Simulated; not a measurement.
# BH₃+ (doublet): wB97M-V, B2PLYP over a scan of the distance B1–H3, aug-cc-pVDZ, part 2 of 3

Gaussian basis; aug-cc-pVDZ, all electrons in the functionals, frozen cores in the correlation of double hybrids and RPA.

## (9) wB97M-V, 2.183 Å

Input file in.yaml:

```yaml
crystal:
  periodic: [false, false, false]
  atoms:
    - {symbol: B, position_ang: [0.000000, 0.000000, -0.005355]}
    - {symbol: H, position_ang: [0.000000, 0.717784, -1.060101]}
    - {symbol: H, position_ang: [0.000000, 0.000000, 2.177645]}
    - {symbol: H, position_ang: [0.000000, -0.717784, -1.060101]}
basis:
  gaussian: {orbitals: aug-cc-pVDZ}
total_charge: 1
magnetization: {spin_polarized: true, initial_magnetization: 1}
hamiltonian: {xc: {name: wB97M-V}}
output: {orbitals: {seedname: orbitals}}
```

Run with:

```
$ dft run in.yaml --threads 1 --pin off --events-out ev --progress --plain --max-ram 2393MiB
```

What it wrote, shortened:

```text
Functional definition: wB97M-V
  name "wB97M-V"
  cite "Mardirossian & Head-Gordon, J. Chem. Phys. 144, 214110 (2016) doi:10.1063/1.4952647"
  cite "Becke, J. Chem. Phys. 107, 8554 (1997) doi:10.1063/1.475007"
  cite "Vydrov & Van Voorhis, J. Chem. Phys. 133, 244103 (2010) doi:10.1063/1.3521275"
  # Of w^i u^j: cxij and so on, Table III.
[...]
  gx(w, u) = 1 - cx + cx01*u + cx10*w
[...]
      + integral(e_c_pw_mod_opposite_spin*gos(b97_w_opposite, b97_u_opposite)) + vv10(b, c)
399 factors; their error is unknown
238 factors; integrals over basis functions are off by at most 7.4e-6 eV
[...]
mean field -707.43044292 eV, -25.9975892636 hartree, gradient 2.4e-5 eV, S^2 0.947561; 1 other end points of the search recorded, 0 dependent functions left out
reference -707.43048349 eV, -25.9975907547 hartree; 4, 3 occupied and 46, 47 virtual orbitals, 399 factors
Total energy: -707.43048349 eV, -25.9975907547 hartree
```

It took 5.5 s on 1 thread of Arm Neoverse V2, shared host.

From the report: ⟨S²⟩ of the determinant 0.948 (pure doublet: 0.75).

From 1.174 Å: +354.4 kJ/mol.

## (10) wB97M-V, 2.599 Å

Input file in.yaml:

```yaml
crystal:
  periodic: [false, false, false]
  atoms:
    - {symbol: B, position_ang: [0.000000, 0.000000, -0.035663]}
    - {symbol: H, position_ang: [0.000000, 0.717784, -1.090409]}
    - {symbol: H, position_ang: [0.000000, 0.000000, 2.563337]}
    - {symbol: H, position_ang: [0.000000, -0.717784, -1.090409]}
basis:
  gaussian: {orbitals: aug-cc-pVDZ}
total_charge: 1
magnetization: {spin_polarized: true, initial_magnetization: 1}
hamiltonian: {xc: {name: wB97M-V}}
output: {orbitals: {seedname: orbitals}}
```

Same command.

What it wrote, shortened:

```text
Functional definition: wB97M-V
  name "wB97M-V"
  cite "Mardirossian & Head-Gordon, J. Chem. Phys. 144, 214110 (2016) doi:10.1063/1.4952647"
  cite "Becke, J. Chem. Phys. 107, 8554 (1997) doi:10.1063/1.475007"
  cite "Vydrov & Van Voorhis, J. Chem. Phys. 133, 244103 (2010) doi:10.1063/1.3521275"
  # Of w^i u^j: cxij and so on, Table III.
[...]
  gx(w, u) = 1 - cx + cx01*u + cx10*w
[...]
      + integral(e_c_pw_mod_opposite_spin*gos(b97_w_opposite, b97_u_opposite)) + vv10(b, c)
399 factors; their error is unknown
238 factors; integrals over basis functions are off by at most 2.4e-5 eV
[...]
mean field -706.61034239 eV, -25.9674511250 hartree, gradient 1.4e-5 eV, S^2 1.374685; 8 other end points of the search recorded, 0 dependent functions left out
reference -706.61038947 eV, -25.9674528552 hartree; 4, 3 occupied and 46, 47 virtual orbitals, 399 factors
Total energy: -706.61038947 eV, -25.9674528552 hartree
```

Run time: 17 s. Hardware: 1 thread of Arm Neoverse V2, shared host.

From the report: ⟨S²⟩ of the determinant 1.375 (pure doublet: 0.75). The determinant is far from a pure spin state, so its energy mixes those of several spin states (harmless only where they are near-degenerate, as at dissociation).

From 1.174 Å: +433.6 kJ/mol.

## (11) wB97M-V, 3.127 Å

Input file in.yaml:

```yaml
crystal:
  periodic: [false, false, false]
  atoms:
    - {symbol: B, position_ang: [0.000000, 0.000000, -0.074131]}
    - {symbol: H, position_ang: [0.000000, 0.717784, -1.128877]}
    - {symbol: H, position_ang: [0.000000, 0.000000, 3.052869]}
    - {symbol: H, position_ang: [0.000000, -0.717784, -1.128877]}
basis:
  gaussian: {orbitals: aug-cc-pVDZ}
total_charge: 1
magnetization: {spin_polarized: true, initial_magnetization: 1}
hamiltonian: {xc: {name: wB97M-V}}
output: {forces: true, orbitals: {seedname: orbitals}}
```

The command is unchanged.

What it wrote:

```text
Functional definition: wB97M-V
  name "wB97M-V"
  cite "Mardirossian & Head-Gordon, J. Chem. Phys. 144, 214110 (2016) doi:10.1063/1.4952647"
  cite "Becke, J. Chem. Phys. 107, 8554 (1997) doi:10.1063/1.475007"
  cite "Vydrov & Van Voorhis, J. Chem. Phys. 133, 244103 (2010) doi:10.1063/1.3521275"
  # Of w^i u^j: cxij and so on, Table III.
  parameter omega = 0.3/bohr
  parameter cx = 0.15
  parameter cx01 = 1.007
  parameter cx10 = 0.259
  parameter css00 = 0.443
  parameter css04 = -1.437
  parameter css10 = -4.535
  parameter css20 = -3.390
  parameter css43 = 4.278
  parameter cos00 = 1.000
  parameter cos10 = 1.358
  parameter cos20 = 2.924
  parameter cos21 = -8.812
  parameter cos60 = -1.390
  parameter cos61 = 9.142
  parameter b = 6.0
  parameter c = 0.01
  gx(w, u) = 1 - cx + cx01*u + cx10*w
  gss(w, u) = css00 + css04*u^4 + css10*w + css20*w^2 + css43*w^4*u^3
  gos(w, u) = cos00 + cos10*w + (cos20 + cos21*u)*w^2 + (cos60 + cos61*u)*w^6
  exchange = spin_sum(e_x_unif_sr(omega)*gx(b97_w, b97_u_x)) + cx*exact_x_sr(omega) + exact_x_lr(omega)
  correlation = spin_sum(e_c_pw_mod_same_spin*gss(b97_w, b97_u_same))
      + integral(e_c_pw_mod_opposite_spin*gos(b97_w_opposite, b97_u_opposite)) + vv10(b, c)
399 factors; their error is unknown
238 factors; integrals over basis functions are off by at most 3.9e-5 eV
mean field evaluation 1: about -701.8257 eV, gradient 1.3e1 eV
mean field evaluation 2: about -686.1902 eV, gradient 2.3e1 eV
mean field evaluation 4: about -704.6832 eV, gradient 4.3e0 eV
mean field evaluation 8: about -705.8669 eV, gradient 1.8e-1 eV
mean field evaluation 16: about -705.8459 eV, gradient 1.1e-3 eV
mean field evaluation 32: about -706.0177 eV, gradient 2.0e-5 eV
mean field evaluation 64: about -706.2233 eV, gradient 1.7e-5 eV
mean field -706.22331089 eV, -25.9532279799 hartree, gradient 5.2e-6 eV, S^2 1.601543; 11 other end points of the search recorded, 0 dependent functions left out
the calculation of the forces begins
reference -706.22336918 eV, -25.9532301220 hartree; 4, 3 occupied and 46, 47 virtual orbitals, 399 factors
Total energy: -706.22336918 eV, -25.9532301220 hartree
Atom 0 at     0.000000     0.000000    -0.074131 Å, force    -0.000000     0.000000     1.297906 eV/Å
Atom 1 at     0.000000     0.717784    -1.128877 Å, force    -0.000000     0.062793    -0.437819 eV/Å
Atom 2 at     0.000000     0.000000     3.052869 Å, force    -0.000000     0.000000    -0.422267 eV/Å
Atom 3 at     0.000000    -0.717784    -1.128877 Å, force    -0.000000    -0.062793    -0.437819 eV/Å
Dipole moment:    -0.000000     0.000000    -0.259180 e Å
```

It took 18 s on 1 thread of Arm Neoverse V2, shared host.

From the report: ⟨S²⟩ of the determinant 1.602 (pure doublet: 0.75). The determinant is far from a pure spin state, so its energy mixes those of several spin states (harmless only where they are near-degenerate, as at dissociation).

From 1.174 Å: +470.9 kJ/mol.

## (12) wB97M-V, 4.051 Å

Input file in.yaml:

```yaml
crystal:
  periodic: [false, false, false]
  atoms:
    - {symbol: B, position_ang: [0.000000, 0.000000, -0.141449]}
    - {symbol: H, position_ang: [0.000000, 0.717784, -1.196195]}
    - {symbol: H, position_ang: [0.000000, 0.000000, 3.909551]}
    - {symbol: H, position_ang: [0.000000, -0.717784, -1.196195]}
basis:
  gaussian: {orbitals: aug-cc-pVDZ}
total_charge: 1
magnetization: {spin_polarized: true, initial_magnetization: 1}
hamiltonian: {xc: {name: wB97M-V}}
output: {forces: true, orbitals: {seedname: orbitals}}
```

Launched as before.

What it wrote:

```text
Functional definition: wB97M-V
  name "wB97M-V"
  cite "Mardirossian & Head-Gordon, J. Chem. Phys. 144, 214110 (2016) doi:10.1063/1.4952647"
  cite "Becke, J. Chem. Phys. 107, 8554 (1997) doi:10.1063/1.475007"
  cite "Vydrov & Van Voorhis, J. Chem. Phys. 133, 244103 (2010) doi:10.1063/1.3521275"
  # Of w^i u^j: cxij and so on, Table III.
  parameter omega = 0.3/bohr
  parameter cx = 0.15
  parameter cx01 = 1.007
  parameter cx10 = 0.259
  parameter css00 = 0.443
  parameter css04 = -1.437
  parameter css10 = -4.535
  parameter css20 = -3.390
  parameter css43 = 4.278
  parameter cos00 = 1.000
  parameter cos10 = 1.358
  parameter cos20 = 2.924
  parameter cos21 = -8.812
  parameter cos60 = -1.390
  parameter cos61 = 9.142
  parameter b = 6.0
  parameter c = 0.01
  gx(w, u) = 1 - cx + cx01*u + cx10*w
  gss(w, u) = css00 + css04*u^4 + css10*w + css20*w^2 + css43*w^4*u^3
  gos(w, u) = cos00 + cos10*w + (cos20 + cos21*u)*w^2 + (cos60 + cos61*u)*w^6
  exchange = spin_sum(e_x_unif_sr(omega)*gx(b97_w, b97_u_x)) + cx*exact_x_sr(omega) + exact_x_lr(omega)
  correlation = spin_sum(e_c_pw_mod_same_spin*gss(b97_w, b97_u_same))
      + integral(e_c_pw_mod_opposite_spin*gos(b97_w_opposite, b97_u_opposite)) + vv10(b, c)
399 factors; their error is unknown
238 factors; integrals over basis functions are off by at most 5.2e-5 eV
mean field evaluation 1: about -701.4892 eV, gradient 1.3e1 eV
mean field evaluation 2: about -684.4795 eV, gradient 2.3e1 eV
mean field evaluation 4: about -685.5779 eV, gradient 2.1e1 eV
mean field evaluation 8: about -704.7828 eV, gradient 3.8e0 eV
mean field evaluation 16: about -705.7978 eV, gradient 3.6e-2 eV
mean field evaluation 32: about -706.0527 eV, gradient 4.5e-2 eV
mean field evaluation 64: about -705.6358 eV, gradient 7.3e-1 eV
mean field evaluation 96: about -705.7739 eV, gradient 5.4e-1 eV
mean field -706.04005291 eV, -25.9464933734 hartree, gradient 1.5e-5 eV, S^2 1.729562; 13 other end points of the search recorded, 0 dependent functions left out
the calculation of the forces begins
reference -706.04012193 eV, -25.9464959099 hartree; 4, 3 occupied and 46, 47 virtual orbitals, 399 factors
Total energy: -706.04012193 eV, -25.9464959099 hartree
Atom 0 at     0.000000     0.000000    -0.141449 Å, force     0.000000    -0.000000     0.872709 eV/Å
Atom 1 at     0.000000     0.717784    -1.196195 Å, force    -0.000000     0.117817    -0.403826 eV/Å
Atom 2 at     0.000000     0.000000     3.909551 Å, force     0.000000    -0.000000    -0.065058 eV/Å
Atom 3 at     0.000000    -0.717784    -1.196195 Å, force    -0.000000    -0.117817    -0.403826 eV/Å
Dipole moment:     0.000000     0.000000    -0.605687 e Å
```

Wall time 21 s (1 thread of Arm Neoverse V2, shared host).

From the report: ⟨S²⟩ of the determinant 1.730 (pure doublet: 0.75). The determinant is far from a pure spin state, so its energy mixes those of several spin states (harmless only where they are near-degenerate, as at dissociation).

From 1.174 Å: +488.6 kJ/mol.

## (13) B2PLYP, 0.942 Å

Input file in.yaml:

```yaml
crystal:
  periodic: [false, false, false]
  atoms:
    - {symbol: B, position_ang: [0.000000, 0.000000, 0.085058]}
    - {symbol: H, position_ang: [0.000000, 0.717784, -0.969688]}
    - {symbol: H, position_ang: [0.000000, 0.000000, 1.027058]}
    - {symbol: H, position_ang: [0.000000, -0.717784, -0.969688]}
basis:
  gaussian: {orbitals: aug-cc-pVDZ}
total_charge: 1
magnetization: {spin_polarized: true, initial_magnetization: 1}
hamiltonian: {xc: {name: B2PLYP}}
correlation: {electrons: outside_noble_gas}
```

Launched as before.

What it wrote, shortened:

```text
Functional definition: B2PLYP
  name "B2PLYP"
  cite "Grimme, J. Chem. Phys. 124, 034108 (2006) doi:10.1063/1.2148954"
  cite "Becke, Phys. Rev. A 38, 3098 (1988) doi:10.1103/PhysRevA.38.3098"
  cite "Lee, Yang & Parr, Phys. Rev. B 37, 785 (1988) doi:10.1103/PhysRevB.37.785"
[...]
480 factors; integrals over basis functions are off by at most 1.4e-3 eV
[...]
mean field -709.17357207 eV, -26.0616480784 hartree, gradient 1.6e-6 eV, S^2 0.754879; 0 other end points of the search recorded, 0 dependent functions left out
1 core orbitals not correlated: weight in the atoms' cores, before any rotation towards them, 1.000 or more for the frozen orbitals, at most 0.000 for the correlated occupied ones
reference -709.17372545 eV, -26.0616537150 hartree; 3, 2 occupied and 46, 47 virtual orbitals, 480 factors
second order -2.29529540 eV of doubles, -0.00000000 eV of singles
Total energy: -709.79345521 eV, -26.0844283635 hartree
```

It took 0.75 s on 1 thread of Arm Neoverse V2, shared host.

From the report: ⟨S²⟩ of the determinant 0.755 (pure doublet: 0.75).

## (14) B2PLYP, 1.050 Å

Input file in.yaml:

```yaml
crystal:
  periodic: [false, false, false]
  atoms:
    - {symbol: B, position_ang: [0.000000, 0.000000, 0.077190]}
    - {symbol: H, position_ang: [0.000000, 0.717784, -0.977556]}
    - {symbol: H, position_ang: [0.000000, 0.000000, 1.127190]}
    - {symbol: H, position_ang: [0.000000, -0.717784, -0.977556]}
basis:
  gaussian: {orbitals: aug-cc-pVDZ}
total_charge: 1
magnetization: {spin_polarized: true, initial_magnetization: 1}
hamiltonian: {xc: {name: B2PLYP}}
correlation: {electrons: outside_noble_gas}
```

Launched as before.

What it wrote, shortened:

```text
Functional definition: B2PLYP
  name "B2PLYP"
  cite "Grimme, J. Chem. Phys. 124, 034108 (2006) doi:10.1063/1.2148954"
  cite "Becke, Phys. Rev. A 38, 3098 (1988) doi:10.1103/PhysRevA.38.3098"
  cite "Lee, Yang & Parr, Phys. Rev. B 37, 785 (1988) doi:10.1103/PhysRevB.37.785"
[...]
480 factors; integrals over basis functions are off by at most 1.4e-3 eV
[...]
mean field -710.04958357 eV, -26.0938409074 hartree, gradient 2.6e-6 eV, S^2 0.755066; 0 other end points of the search recorded, 0 dependent functions left out
1 core orbitals not correlated: weight in the atoms' cores, before any rotation towards them, 1.000 or more for the frozen orbitals, at most 0.000 for the correlated occupied ones
reference -710.04971342 eV, -26.0938456792 hartree; 3, 2 occupied and 46, 47 virtual orbitals, 480 factors
second order -2.32095360 eV of doubles, -0.00000000 eV of singles
Total energy: -710.67637089 eV, -26.1168749165 hartree
```

It took 0.69 s on 1 thread of Arm Neoverse V2, shared host.

From the report: ⟨S²⟩ of the determinant 0.755 (pure doublet: 0.75).

## (15) B2PLYP, 1.174 Å

Input file in.yaml:

```yaml
crystal:
  periodic: [false, false, false]
  atoms:
    - {symbol: B, position_ang: [0.000000, 0.000000, 0.068140]}
    - {symbol: H, position_ang: [0.000000, 0.717784, -0.986606]}
    - {symbol: H, position_ang: [0.000000, 0.000000, 1.242354]}
    - {symbol: H, position_ang: [0.000000, -0.717784, -0.986606]}
basis:
  gaussian: {orbitals: aug-cc-pVDZ}
total_charge: 1
magnetization: {spin_polarized: true, initial_magnetization: 1}
hamiltonian: {xc: {name: B2PLYP}}
correlation: {electrons: outside_noble_gas}
```

Same command.

What it wrote, shortened:

```text
Functional definition: B2PLYP
  name "B2PLYP"
  cite "Grimme, J. Chem. Phys. 124, 034108 (2006) doi:10.1063/1.2148954"
  cite "Becke, Phys. Rev. A 38, 3098 (1988) doi:10.1103/PhysRevA.38.3098"
  cite "Lee, Yang & Parr, Phys. Rev. B 37, 785 (1988) doi:10.1103/PhysRevB.37.785"
[...]
480 factors; integrals over basis functions are off by at most 1.4e-3 eV
[...]
mean field -710.31933024 eV, -26.1037539145 hartree, gradient 3.6e-6 eV, S^2 0.755373; 0 other end points of the search recorded, 0 dependent functions left out
1 core orbitals not correlated: weight in the atoms' cores, before any rotation towards them, 1.000 or more for the frozen orbitals, at most 0.000 for the correlated occupied ones
reference -710.31944292 eV, -26.1037580556 hartree; 3, 2 occupied and 46, 47 virtual orbitals, 480 factors
second order -2.36060937 eV of doubles, -0.00000000 eV of singles
Total energy: -710.95680745 eV, -26.1271807701 hartree
```

It took 0.66 s on 1 thread of Arm Neoverse V2, shared host.

From the report: ⟨S²⟩ of the determinant 0.755 (pure doublet: 0.75).

(Continued in part 3 of 3.)
